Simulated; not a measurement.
# Al₂H₂ (singlet): correlated methods under varied settings at scale of all distances = 1.514

What do other methods and options give for Al₂H₂ (singlet) at this geometry, and how long do they take?

Method: the settings change from run to run; program: unnamed code, Gaussian basis.

8 further runs of the same task are left out: 6 that didn't finish, 2 set aside as unsound or not needed.

**1. The geometry**

The geometry derives from a PBE0/def2-TZVP stationary point (not a proven minimum). All distances are scaled together.

4 atoms, charge 0, spin multiplicity 1.

Atoms are counted from 1 here; the program's logs count them from 0.

No contacts short enough for the rule that draws bonds.

Geometry (Å):

```mol
Al2H2
  3D, bonds by distance, orders not assigned

  4  0  0  0  0  0  0  0  0  0999 V2000
    0.0000   -0.2324    1.9809 Al  0  0
    0.0000    0.2324   -1.9809 Al  0  0
    0.0000    1.7319    3.4557 H   0  0
    0.0000   -1.7319   -3.4557 H   0  0
M  END
```

**2. CCSD(T) on UHF/6-31G**

in.yaml

```yaml
crystal:
  periodic: [false, false, false]
  atoms:
    - {symbol: Al, position_ang: [0.000000, -0.232405, 1.980901]}
    - {symbol: Al, position_ang: [0.000000, 0.232405, -1.980901]}
    - {symbol: H, position_ang: [0.000000, 1.731862, 3.455729]}
    - {symbol: H, position_ang: [0.000000, -1.731862, -3.455729]}
basis:
  gaussian: {orbitals: 6-31G}
magnetization: {spin_polarized: true, initial_magnetization: 0}
correlation: {method: ccsd_t, electrons: valence}
scf: {omitted_lower_state_checks: [cluster_reference]}
output: {forces: true}
```

On the command line:

```
$ dft run in.yaml --threads 1 --pin off --events-out ev --progress --plain --max-ram 2393MiB
```

Log (excerpt; [...] marks lines left out):

```text
Functional definition: HF
  name "HF"
  cite "Fock, Z. Phys. 61, 126 (1930) doi:10.1007/BF01340294"
  parent pbe
[...]
340 factors; integrals over basis functions are off by at most 1.7e-4 eV
[...]
mean field -13191.03953522 eV, -484.7617617115 hartree, gradient 2.1e-6 eV, S^2 0.590963; 12 other end points of the search recorded, 0 dependent functions left out
10 core orbitals not correlated: weight in the atoms' cores, before any rotation towards them, 1.000 or more for the frozen orbitals, at most 0.000 for the correlated occupied ones
reference -13191.03953522 eV, -484.7617617115 hartree; 4, 4 occupied and 16, 16 virtual orbitals, 340 factors
second order -1.57216595 eV of doubles, -0.00000000 eV of singles
cycle   1  -2.17959314 eV  change   -6.1e-1 eV  update   1.1e-1
[...]
cycle  23  -3.18585451 eV  change    7.3e-7 eV  update   2.0e-7
perturbative correction -0.04089758 eV, -0.0015029584 hartree
[...]
Total energy: -13194.26628731 eV, -484.8803426636 hartree
Atom 0 at     0.000000    -0.232405     1.980901 Å, force     0.000000     1.348745     0.948501 eV/Å
Atom 1 at     0.000000     0.232405    -1.980901 Å, force     0.000000    -1.348745    -0.948501 eV/Å
Atom 2 at     0.000000     1.731862     3.455729 Å, force    -0.000000    -1.319487    -0.962908 eV/Å
Atom 3 at     0.000000    -1.731862    -3.455729 Å, force    -0.000000     1.319488     0.962908 eV/Å
Dipole moment:    -0.000000     0.000000    -0.000000 e Å
Checks for a lower state left out: cluster_reference
```

Run time: 1.4 s. Hardware: 1 thread of Arm Neoverse V1, shared host.

From the report: ⟨S²⟩ of the determinant 0.591 (pure singlet: 0.00); correlation -3.2268 eV; T1 0.106; largest double amplitude 0.10. The determinant is far from a pure spin state, so its energy mixes those of several spin states (harmless only where they are near-degenerate, as at dissociation).

**3. MP2 on UHF/def2-mTZVP**

in.yaml, as its differences from that of step 2:

```diff
@@ -8,6 +8,4 @@
 basis:
-  gaussian: {orbitals: 6-31G}
+  gaussian: {orbitals: def2-mTZVP}
 magnetization: {spin_polarized: true, initial_magnetization: 0}
-correlation: {method: ccsd_t, electrons: valence}
-scf: {omitted_lower_state_checks: [cluster_reference]}
-output: {forces: true}
+correlation: {method: mp2, electrons: outside_noble_gas}
```

Same command.

Log (excerpt; [...] marks lines left out):

```text
Functional definition: HF
  name "HF"
  cite "Fock, Z. Phys. 61, 126 (1930) doi:10.1007/BF01340294"
  parent pbe
[...]
458 factors; integrals over basis functions are off by at most 4.4e-4 eV
[...]
mean field -13192.12297584 eV, -484.8015774198 hartree, gradient 9.1e-6 eV, S^2 0.511236; 8 other end points of the search recorded, 0 dependent functions left out
10 core orbitals not correlated: weight in the atoms' cores, before any rotation towards them, 1.000 or more for the frozen orbitals, at most 0.000 for the correlated occupied ones
reference -13192.12297584 eV, -484.8015774198 hartree; 4, 4 occupied and 36, 36 virtual orbitals, 458 factors
second order -2.08866696 eV of doubles, -0.00000000 eV of singles
Total energy: -13194.21164280 eV, -484.8783345150 hartree
```

Run time: 1.1 s. Hardware: 1 thread of Arm Neoverse V1, shared host.

From the report: ⟨S²⟩ of the determinant 0.511 (pure singlet: 0.00). The determinant is far from a pure spin state, so its energy mixes those of several spin states (harmless only where they are near-degenerate, as at dissociation).

**4. BCCD(T) on RHF/6-31++G****

in.yaml, as its differences from that of step 3:

```diff
@@ -8,4 +8,5 @@
 basis:
-  gaussian: {orbitals: def2-mTZVP}
-magnetization: {spin_polarized: true, initial_magnetization: 0}
-correlation: {method: mp2, electrons: outside_noble_gas}
+  gaussian: {orbitals: "6-31++G**"}
+magnetization: {spin_polarized: false}
+correlation: {method: bccd_t, electrons: outside_noble_gas, diis_vectors: 4}
+output: {forces: true}
```

Launched as before.

Log (excerpt; [...] marks lines left out):

```text
Functional definition: HF
  name "HF"
  cite "Fock, Z. Phys. 61, 126 (1930) doi:10.1007/BF01340294"
  parent pbe
[...]
472 factors; integrals over basis functions are off by at most 4.2e-4 eV
[...]
mean field -13191.31710652 eV, -484.7719622686 hartree, gradient 2.0e-6 eV, S^2 0.000000; 0 other end points of the search recorded, 0 dependent functions left out; unrestricted orbitals would lower it
10 core orbitals not correlated: weight in the atoms' cores, before any rotation towards them, 1.000 or more for the frozen orbitals, at most 0.000 for the correlated occupied ones
reference -13191.31710652 eV, -484.7719622686 hartree; 4, 4 occupied and 44, 44 virtual orbitals, 472 factors
second order -2.79082409 eV of doubles, -0.00000000 eV of singles
cycle   1  -3.52690109 eV  change   -7.4e-1 eV  update   1.1e-1
[...]
cycle  17  -4.07279011 eV  change   -2.0e-6 eV  update   2.2e-6
perturbative correction -0.11386104 eV, -0.0041843161 hartree
[...]
Total energy: -13195.50375767 eV, -484.9258188608 hartree
Atom 0 at     0.000000    -0.232405     1.980901 Å, force    -0.000000     1.498531     1.040464 eV/Å
Atom 1 at     0.000000     0.232405    -1.980901 Å, force    -0.000000    -1.498531    -1.040464 eV/Å
Atom 2 at     0.000000     1.731862     3.455729 Å, force     0.000000    -1.478211    -1.095961 eV/Å
Atom 3 at     0.000000    -1.731862    -3.455729 Å, force     0.000000     1.478211     1.095961 eV/Å
Dipole moment:     0.000000     0.000000    -0.000000 e Å
```

It took 2.3 s on 1 thread of Arm Neoverse V1, shared host.

From the report: correlation -4.1867 eV; largest double amplitude 0.05.

**5. CCSDT(Q)/B on RHF/6-31G**

in.yaml, as its differences from that of step 4:

```diff
@@ -8,5 +8,4 @@
 basis:
-  gaussian: {orbitals: "6-31++G**"}
+  gaussian: {orbitals: 6-31G}
 magnetization: {spin_polarized: false}
-correlation: {method: bccd_t, electrons: outside_noble_gas, diis_vectors: 4}
-output: {forces: true}
+correlation: {method: ccsdt_q_b, electrons: all}
```

Launched as before.

Log (excerpt; [...] marks lines left out):

```text
Functional definition: HF
  name "HF"
  cite "Fock, Z. Phys. 61, 126 (1930) doi:10.1007/BF01340294"
  parent pbe
[...]
591 factors; integrals over basis functions are off by at most 8.5e-8 eV
[...]
mean field -13190.91736415 eV, -484.7572720076 hartree, gradient 6.6e-6 eV, S^2 0.000000; 0 other end points of the search recorded, 0 dependent functions left out; unrestricted orbitals would lower it
reference -13190.91736415 eV, -484.7572720076 hartree; 14, 14 occupied and 16, 16 virtual orbitals, 591 factors
second order -2.17655581 eV of doubles, -0.00000000 eV of singles
cycle   1  -2.87467873 eV  change   -7.0e-1 eV  update   1.2e-1
[...]
cycle  18  -3.54748665 eV  change    2.8e-6 eV  update   2.3e-6
perturbative correction -0.00353531 eV, -0.0001299204 hartree
Total energy: -13194.46838611 eV, -484.8877696578 hartree
```

Run time: 11 s. Hardware: 1 thread of Arm Neoverse V1, shared host; peak memory 0.29 GiB.

From the report: correlation -3.5510 eV; T1 0.018; largest double amplitude 0.10.

**6. BCCD on UHF/6-31G**

in.yaml, as its differences from that of step 5:

```diff
@@ -8,4 +8,4 @@
 basis:
-  gaussian: {orbitals: 6-31G}
-magnetization: {spin_polarized: false}
-correlation: {method: ccsdt_q_b, electrons: all}
+  gaussian: {orbitals: 6-31G, fitting: {mean_field: def2-universal-jkfit}, point_charges: [{charge: 0.50, position_ang: [2.503, 0.314, -0.406]}]}
+magnetization: {spin_polarized: true, initial_magnetization: 0}
+correlation: {method: bccd, electrons: outside_noble_gas, diis_vectors: 2}
```

Same command.

Log (excerpt; [...] marks lines left out):

```text
Functional definition: HF
  name "HF"
  cite "Fock, Z. Phys. 61, 126 (1930) doi:10.1007/BF01340294"
  parent pbe
[...]
292 factors; integrals over basis functions are off by at most 1.4e-1 eV
[...]
mean field -13190.88204501 eV, -484.7559740533 hartree, gradient 2.1e-6 eV, S^2 0.932775; 24 other end points of the search recorded, 0 dependent functions left out
determinant -13190.88204501 eV, -484.7559740533 hartree, with singles and doubles -13193.93372504 eV, -484.8681212258 hartree
determinant -13190.87711886 eV, -484.7557930204 hartree, with singles and doubles -13193.94596636 eV, -484.8685710859 hartree
determinant -13190.42410821 eV, -484.7391451863 hartree, with singles and doubles -13192.73059287 eV, -484.8239069342 hartree
determinant -13190.32697189 eV, -484.7355754921 hartree, with singles and doubles -13192.63479537 eV, -484.8203864408 hartree
[...]
determinant -13189.91788374 eV, -484.7205417802 hartree, with singles and doubles -13191.60439615 eV, -484.7825199680 hartree
determinant -13189.67454395 eV, -484.7115992076 hartree, with singles and doubles -13191.38053691 eV, -484.7742932926 hartree
determinant -13190.88204501 eV, -484.7559740533 hartree, with singles and doubles -13194.00307353 eV, -484.8706697359 hartree
determinant -13190.87711886 eV, -484.7557930204 hartree, with singles and doubles -13194.00243127 eV, -484.8706461333 hartree
10 core orbitals not correlated: weight in the atoms' cores, before any rotation towards them, 1.000 or more for the frozen orbitals, at most 0.000 for the correlated occupied ones
reference -13190.87711886 eV, -484.7557930204 hartree; 4, 4 occupied and 16, 16 virtual orbitals, 292 factors
second order -1.43161992 eV of doubles, -0.00000000 eV of singles
cycle   1  -3.38845516 eV  change   -2.6e-1 eV  update   8.8e-2
[...]
cycle  40  -3.13326980 eV  change   -6.1e-7 eV  update   8.8e-6
Total energy: -13194.01038866 eV, -484.8709385619 hartree
```

It took 4 s on 1 thread of Arm Neoverse V1, shared host.

From the report: ⟨S²⟩ of the determinant 0.878 (pure singlet: 0.00); correlation -3.1333 eV; largest double amplitude 0.13. The determinant is far from a pure spin state, so its energy mixes those of several spin states (harmless only where they are near-degenerate, as at dissociation).

**7. NEVPT2(6,5)/def2-SVP**

in.yaml

```yaml
crystal:
  periodic: [false, false, false]
  atoms:
    - {symbol: Al, position_ang: [0.000000, -0.232405, 1.980901]}
    - {symbol: Al, position_ang: [0.000000, 0.232405, -1.980901]}
    - {symbol: H, position_ang: [0.000000, 1.731862, 3.455729]}
    - {symbol: H, position_ang: [0.000000, -1.731862, -3.455729]}
basis:
  gaussian: {orbitals: def2-SVP}
correlation: {method: sc_nevpt2, electrons: outside_noble_gas, active_space: {window: {electrons: 6, orbitals: 5}, states: [{multiplicity: 1, weights: [0.5, 0.5, 0.5]}], root: 0}}
accuracy: high
scf: {lower_state_search: off}
```

Same command.

Log (excerpt; [...] marks lines left out):

```text
Functional definition: HF
  name "HF"
  cite "Fock, Z. Phys. 61, 126 (1930) doi:10.1007/BF01340294"
  parent pbe
[...]
782 factors; integrals over basis functions are off by at most 4.6e-9 eV
[...]
mean field -13187.58933956 eV, -484.6349693597 hartree, gradient 2.9e-8 eV, S^2 0.000000; 0 other end points of the search recorded, 0 dependent functions left out
reference -13187.58933956 eV, -484.6349693597 hartree; 14, 14 occupied and 32, 32 virtual orbitals, 782 factors
state -13187.13542733 eV, -484.6182883931 hartree
state -13186.24712718 eV, -484.5856439647 hartree
state -13186.22984835 eV, -484.5850089794 hartree
state -13187.13542733 eV, -484.6182883931 hartree; corrected -13190.14176484 eV, -484.7287692588 hartree
state -13186.24712718 eV, -484.5856439647 hartree; corrected -13188.67382178 eV, -484.6748233463 hartree
state -13186.22984835 eV, -484.5850089794 hartree; corrected -13188.66536853 eV, -484.6745126950 hartree
Total energy: -13190.14176484 eV, -484.7287692588 hartree
Checks for a lower state left out: stability, starts, cluster_reference, orbital_swaps, neighbouring_geometries, increment
```

It took 1.4 s on 1 thread of Arm Neoverse V1, shared host.

From the report: 52 determinants; active occupations (of the averaged states) 2.00, 1.95, 1.33, 0.36, 0.36.

**8. BCCD(T) on UHF/6-31++G****

in.yaml

```yaml
crystal:
  periodic: [false, false, false]
  atoms:
    - {symbol: Al, position_ang: [0.000000, -0.232405, 1.980901]}
    - {symbol: Al, position_ang: [0.000000, 0.232405, -1.980901]}
    - {symbol: H, position_ang: [0.000000, 1.731862, 3.455729]}
    - {symbol: H, position_ang: [0.000000, -1.731862, -3.455729]}
basis:
  gaussian: {orbitals: "6-31++G**"}
magnetization: {spin_polarized: true, initial_magnetization: 0}
correlation: {method: bccd_t, electrons: outside_noble_gas}
output: {forces: true}
```

The command is unchanged.

Log (excerpt; [...] marks lines left out):

```text
Functional definition: HF
  name "HF"
  cite "Fock, Z. Phys. 61, 126 (1930) doi:10.1007/BF01340294"
  parent pbe
[...]
472 factors; integrals over basis functions are off by at most 4.2e-4 eV
[...]
mean field -13191.37605245 eV, -484.7741284918 hartree, gradient 2.3e-6 eV, S^2 0.454700; 17 other end points of the search recorded, 0 dependent functions left out
determinant -13191.37605245 eV, -484.7741284918 hartree, with singles and doubles -13195.41041397 eV, -484.9223885431 hartree
determinant -13191.37534278 eV, -484.7741024117 hartree, with singles and doubles -13195.41168401 eV, -484.9224352160 hartree
determinant -13189.87851606 eV, -484.7190950446 hartree, with singles and doubles -13193.10142641 eV, -484.8375348151 hartree
determinant -13189.79277201 eV, -484.7159440089 hartree, with singles and doubles -13193.15564971 eV, -484.8395274847 hartree
[...]
10 core orbitals not correlated: weight in the atoms' cores, before any rotation towards them, 1.000 or more for the frozen orbitals, at most 0.000 for the correlated occupied ones
reference -13191.37605245 eV, -484.7741284918 hartree; 4, 4 occupied and 44, 44 virtual orbitals, 472 factors
second order -2.47377936 eV of doubles, -0.00000000 eV of singles
cycle   1  -4.08378673 eV  change   -7.7e-2 eV  update   4.3e-2
[...]
cycle  23  -4.01381726 eV  change   -4.9e-8 eV  update   1.3e-7
perturbative correction -0.11387049 eV, -0.0041846632 hartree
[...]
Total energy: -13195.50374020 eV, -484.9258182186 hartree
Atom 0 at     0.000000    -0.232405     1.980901 Å, force     0.000000     1.498645     1.040553 eV/Å
Atom 1 at     0.000000     0.232405    -1.980901 Å, force    -0.000000    -1.498645    -1.040553 eV/Å
Atom 2 at     0.000000     1.731862     3.455729 Å, force    -0.000000    -1.478327    -1.096046 eV/Å
Atom 3 at     0.000000    -1.731862    -3.455729 Å, force    -0.000000     1.478327     1.096046 eV/Å
Dipole moment:    -0.000000    -0.000000    -0.000000 e Å
```

Run time: 15 s. Hardware: 1 thread of Arm Neoverse V1, shared host; peak memory 0.26 GiB.

From the report: ⟨S²⟩ of the determinant 0.455 (pure singlet: 0.00); correlation -4.1277 eV; largest double amplitude 0.05.

**9. HF/6-31G**

in.yaml, as its differences from that of step 8:

```diff
@@ -8,5 +8,7 @@
 basis:
-  gaussian: {orbitals: "6-31++G**"}
+  gaussian: {orbitals: 6-31G}
 magnetization: {spin_polarized: true, initial_magnetization: 0}
-correlation: {method: bccd_t, electrons: outside_noble_gas}
-output: {forces: true}
+hamiltonian: {xc: hf}
+accuracy: high
+scf: {lower_state_search: off}
+output: {orbitals: {seedname: orbitals}}
```

Launched as before.

Log:

```text
Functional definition: HF
  name "HF"
  cite "Fock, Z. Phys. 61, 126 (1930) doi:10.1007/BF01340294"
  parent pbe
  exchange = exact_x
  correlation = 0
these checks for a lower state are left out or cut short: stability, starts, cluster_reference, orbital_swaps, neighbouring_geometries, increment
627 factors; integrals over basis functions are off by at most 3.5e-9 eV
mean field evaluation 1: about -13189.2613 eV, gradient 8.9e0 eV
mean field evaluation 2: about -13189.2620 eV, gradient 8.9e0 eV
mean field evaluation 4: about -13190.9125 eV, gradient 4.7e-1 eV
mean field evaluation 8: about -13190.9174 eV, gradient 4.8e-4 eV
mean field -13190.91736418 eV, -484.7572720088 hartree, gradient 9.4e-8 eV, S^2 0.000000; 0 other end points of the search recorded, 0 dependent functions left out
reference -13190.91736418 eV, -484.7572720088 hartree; 14, 14 occupied and 16, 16 virtual orbitals, 627 factors
Total energy: -13190.91736418 eV, -484.7572720088 hartree
Checks for a lower state left out: stability, starts, cluster_reference, orbital_swaps, neighbouring_geometries, increment
```

It took 0.3 s on 1 thread of Arm Neoverse V1, shared host.

From the report: ⟨S²⟩ of the determinant 0.000 (pure singlet: 0.00).

**10. CCSD/6-31G**

in.yaml, as its differences from that of step 9:

```diff
@@ -10,5 +10,4 @@
 magnetization: {spin_polarized: true, initial_magnetization: 0}
-hamiltonian: {xc: hf}
-accuracy: high
+hamiltonian: {xc: {name: PBE}}
+correlation: {method: ccsd, electrons: outside_noble_gas}
 scf: {lower_state_search: off}
-output: {orbitals: {seedname: orbitals}}
```

Same command.

Log (excerpt; [...] marks lines left out):

```text
Functional definition: PBE
  name "PBE"
  cite "Perdew, Burke & Ernzerhof, Phys. Rev. Lett. 77, 3865 (1996) doi:10.1103/PhysRevLett.77.3865"
  parent pbe
[...]
340 factors; integrals over basis functions are off by at most 1.7e-4 eV
[...]
mean field -13212.40728736 eV, -485.5470121193 hartree, gradient 4.5e-6 eV, S^2 0.000000; 0 other end points of the search recorded, 0 dependent functions left out
10 core orbitals not correlated: weight in the atoms' cores, before any rotation towards them, 1.000 or more for the frozen orbitals, at most 0.000 for the correlated occupied ones
reference -13190.33056180 eV, -484.7357074188 hartree; 4, 4 occupied and 16, 16 virtual orbitals, 340 factors
second order -2.30713899 eV of doubles, -0.35061586 eV of singles
cycle   1  -3.27627626 eV  change   -6.3e-1 eV  update   1.1e-1
[...]
cycle  14  -3.78920996 eV  change   -3.8e-6 eV  update   4.9e-6
Total energy: -13194.11977176 eV, -484.8749583165 hartree
Checks for a lower state left out: stability, starts, cluster_reference, orbital_swaps, neighbouring_geometries, increment
```

Run time: 0.78 s. Hardware: 1 thread of Arm Neoverse V1, shared host.

From the report: ⟨S²⟩ of the determinant 0.000 (pure singlet: 0.00); correlation -3.7892 eV; T1 0.042; largest double amplitude 0.09. The orbitals are Kohn-Sham ones, so correlation energy and T1 don't compare with those on Hartree-Fock orbitals.

**11. All runs side by side**

Where basis and cores are those of an earlier FCI/6-31G run (-13194.2944 eV), and the state is the same kind, the miss against it is given.

| level | correlated | functions | energy (eV) | from FCI (meV) | time |
| --- | --- | --- | --- | --- | --- |
| CCSD(T) on UHF/6-31G | valence | 30 | -13194.2663 | 28.1 | 1.4 s |
| MP2 on UHF/def2-mTZVP | outside noble gas | 50 | -13194.2116 |  | 1.1 s |
| BCCD(T) on RHF/6-31++G** | outside noble gas | 58 | -13195.5038 |  | 2.3 s |
| CCSDT(Q)/B on RHF/6-31G | all | 30 | -13194.4684 |  | 11 s |
| BCCD on UHF/6-31G (beside a point charge) | outside noble gas | 30 | -13194.0104 |  | 4 s |
| NEVPT2(6,5)/def2-SVP (lowest root of an average) | outside noble gas | 46 | -13190.1418 |  | 1.4 s |
| BCCD(T) on UHF/6-31++G** | outside noble gas | 58 | -13195.5037 |  | 15 s |
| HF/6-31G |  | 30 | -13190.9174 | 3377.1 | 0.3 s |
| CCSD/6-31G (on PBE orbitals) | outside noble gas | 30 | -13194.1198 | 174.7 | 0.78 s |

**12. Results**

```
quantity                           value
    runs                               9
quickest                 HF/6-31G, 0.3 s
 slowest  BCCD(T) on UHF/6-31++G**, 15 s
```

What this shows: Total energies in different bases, with other cores or another treatment of relativity can't be set against each other. BCCD(T) on UHF/6-31++G** took 48 times as long as HF/6-31G; the jobs differ in more than the method. Among the correlated runs with a miss given, it spans +28 to +175 meV. Hartree-Fock, CASSCF and CASCI lack dynamic correlation by design. Cores frozen from Kohn-Sham orbitals shift the total energy.
